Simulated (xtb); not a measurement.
Input file for xtb: GFN2-xTB on CH3Cl (SMILES CCl), a point of a bond scan (R = 1.436 Å).

```
$ xtb mol.xyz --gfn 2 --sp --chrg 0 --uhf 0
5

C     -1.13203086    -0.05804105    -0.02637259
Cl     0.30122189     0.01544413     0.00701748
H     -1.42221607    -0.70023707    -0.85239315
H     -1.47516431    -0.47156717     0.91712554
H     -1.52253074     0.94518825    -0.16770178
```

Output:

```
[...]
           -------------------------------------------------
          |                Calculation Setup                |
           -------------------------------------------------



           -------------------------------------------------
          |                 G F N 2 - x T B                 |
           -------------------------------------------------

        Reference                      10.1021/acs.jctc.8b01176
      * Hamiltonian:
        H0-scaling (s, p, d)           1.850000    2.230000    2.230000
        zeta-weighting                 0.500000
      * Dispersion:
        s8                             2.700000
        a1                             0.520000
        a2                             5.000000
        s9                             5.000000
      * Repulsion:
        kExp                           1.500000    1.000000
        rExp                           1.000000
      * Coulomb:
        alpha                          2.000000
        third order                    shell-resolved
        anisotropic                    true
        a3                             3.000000
        a5                             4.000000
        cn-shift                       1.200000
        cn-exp                         4.000000
        max-rad                        5.000000


          ...................................................
          :                      SETUP                      :
          :.................................................:
          :  # basis functions                  17          :
          :  # atomic orbitals                  16          :
          :  # shells                            8          :
          :  # electrons                        14          :
          :  max. iterations                   250          :
          :  Hamiltonian                  GFN2-xTB          :
          :  restarted?                      false          :
          :  GBSA solvation                  false          :
          :  PC potential                    false          :
          :  electronic temp.          300.0000000     K    :
          :  accuracy                    1.0000000          :
          :  -> integral cutoff          0.2500000E+02      :
          :  -> integral neglect         0.1000000E-07      :
          :  -> SCF convergence          0.1000000E-05 Eh   :
          :  -> wf. convergence          0.1000000E-03 e    :
          :  Broyden damping             0.4000000          :
          :  net charge                          0          :
          :  unpaired electrons                  0          :
          ...................................................

 iter      E             dE          RMSdq      gap      omega  full diag
   1     -8.2094330 -0.820943E+01  0.672E+00    8.77       0.0  T
   2     -8.2329986 -0.235656E-01  0.418E+00    8.70       1.0  T
   3     -8.2360131 -0.301448E-02  0.154E+00    8.63       1.0  T
   4     -8.2376997 -0.168665E-02  0.914E-01    8.60       1.0  T
   5     -8.2399895 -0.228974E-02  0.199E-01    8.54       1.0  T
   6     -8.2400323 -0.427996E-04  0.540E-02    8.52       1.0  T
   7     -8.2400368 -0.454748E-05  0.102E-02    8.51       4.4  T
   8     -8.2400369 -0.274426E-07  0.222E-03    8.51      20.1  T
   9     -8.2400369 -0.508090E-08  0.934E-04    8.51      47.9  T
  10     -8.2400369 -0.106787E-08  0.575E-05    8.51     777.9  T

   *** convergence criteria satisfied after 10 iterations ***

         #    Occupation            Energy/Eh            Energy/eV
      -------------------------------------------------------------
         1        2.0000           -1.0819460             -29.4413
         2        2.0000           -0.6490524             -17.6616
         3        2.0000           -0.5600148             -15.2388
         4        2.0000           -0.5600148             -15.2388
         5        2.0000           -0.5314631             -14.4618
         6        2.0000           -0.4142062             -11.2711
         7        2.0000           -0.4142062             -11.2711 (HOMO)
         8                         -0.1015391              -2.7630 (LUMO)
         9                         -0.0063178              -0.1719
        10                         -0.0063178              -0.1719
        11                          0.0089173               0.2427
        12                          0.0089173               0.2427
       ...                                ...                  ...
        16                          0.8421309              22.9155
      -------------------------------------------------------------
                  HL-Gap            0.3126672 Eh            8.5081 eV
             Fermi-level           -0.2578726 Eh           -7.0171 eV

 SCC (total)                   0 d,  0 h,  0 min,  0.003 sec
 SCC setup                      ...        0 min,  0.000 sec (  4.107%)
 Dispersion                     ...        0 min,  0.000 sec (  2.284%)
 classical contributions        ...        0 min,  0.000 sec (  0.835%)
 integral evaluation            ...        0 min,  0.000 sec ( 15.053%)
 iterations                     ...        0 min,  0.002 sec ( 52.942%)
 molecular gradient             ...        0 min,  0.001 sec ( 17.555%)
 printout                       ...        0 min,  0.000 sec (  6.775%)

         :::::::::::::::::::::::::::::::::::::::::::::::::::::
         ::                     SUMMARY                     ::
         :::::::::::::::::::::::::::::::::::::::::::::::::::::
         :: total energy              -8.136350825744 Eh    ::
         :: gradient norm              0.392277403117 Eh/a0 ::
         :: HOMO-LUMO gap              8.508106698976 eV    ::
         ::.................................................::
         :: SCC energy                -8.240036845394 Eh    ::
         :: -> isotropic ES            0.003708609284 Eh    ::
         :: -> anisotropic ES          0.002177107995 Eh    ::
         :: -> anisotropic XC         -0.031855775004 Eh    ::
         :: -> dispersion             -0.001407085350 Eh    ::
         :: repulsion energy           0.103686019649 Eh    ::
         :: add. restraining           0.000000000000 Eh    ::
         :: total charge              -0.000000000000 e     ::
         :::::::::::::::::::::::::::::::::::::::::::::::::::::

           -------------------------------------------------
          |                Property Printout                |
           -------------------------------------------------

    * Orbital Energies and Occupations

         #    Occupation            Energy/Eh            Energy/eV
      -------------------------------------------------------------
         1        2.0000           -1.0819460             -29.4413
         2        2.0000           -0.6490524             -17.6616
         3        2.0000           -0.5600148             -15.2388
         4        2.0000           -0.5600148             -15.2388
         5        2.0000           -0.5314631             -14.4618
         6        2.0000           -0.4142062             -11.2711
         7        2.0000           -0.4142062             -11.2711 (HOMO)
         8                         -0.1015391              -2.7630 (LUMO)
         9                         -0.0063178              -0.1719
        10                         -0.0063178              -0.1719
        11                          0.0089173               0.2427
        12                          0.0089173               0.2427
        13                          0.1245318               3.3887
        14                          0.2444634               6.6522
        15                          0.2444634               6.6522
        16                          0.8421309              22.9155
Note: The following floating-point exceptions are signalling: IEEE_UNDERFLOW_FLAG IEEE_DENORMAL
normal termination of xtb
      -------------------------------------------------------------
                  HL-Gap            0.3126672 Eh            8.5081 eV
             Fermi-level           -0.2578726 Eh           -7.0171 eV

     #   Z          covCN         q      C6AA      α(0)
     1   6 C        3.669     0.066    19.711     6.365
     2  17 Cl       0.972    -0.154   103.991    15.601
     3   1 H        0.951     0.029     2.590     2.516
     4   1 H        0.951     0.029     2.590     2.516
     5   1 H        0.951     0.029     2.590     2.516

 Mol. C6AA /au·bohr⁶  :        378.351314
 Mol. C8AA /au·bohr⁸  :      11334.892589
 Mol. α(0) /au        :         29.513695


Wiberg/Mayer (AO) data.
largest (>0.10) Wiberg bond orders for each atom

 ---------------------------------------------------------------------------
     #   Z sym  total        # sym  WBO       # sym  WBO       # sym  WBO
 ---------------------------------------------------------------------------
     1   6 C    3.952 --     2 Cl   1.015     5 H    0.979     4 H    0.979
                             3 H    0.979
     2  17 Cl   1.075 --     1 C    1.015
     3   1 H    0.999 --     1 C    0.979
     4   1 H    0.999 --     1 C    0.979
     5   1 H    0.999 --     1 C    0.979
 ---------------------------------------------------------------------------

Topologies differ in total number of bonds
Writing topology from bond orders to xtbtopo.mol

molecular dipole:
                 x           y           z       tot (Debye)
 q only:       -0.475      -0.024      -0.011
   full:       -1.365      -0.070      -0.032       3.475
molecular quadrupole (traceless):
                xx          xy          yy          xz          yz          zz
 q only:        0.769       0.059      -0.383       0.027       0.001      -0.386
  q+dip:       -2.568      -0.198       1.280      -0.090      -0.005       1.288
   full:       -1.024      -0.079       0.510      -0.036      -0.002       0.513


           -------------------------------------------------
          | TOTAL ENERGY               -8.136350825744 Eh   |
          | GRADIENT NORM               0.392277403117 Eh/α |
          | HOMO-LUMO GAP               8.508106698976 eV   |
           -------------------------------------------------

------------------------------------------------------------------------
------------------------------------------------------------------------
 total:
 SCF:
```

The run finished.

Cost: about 0.06 core-seconds (a rough figure).
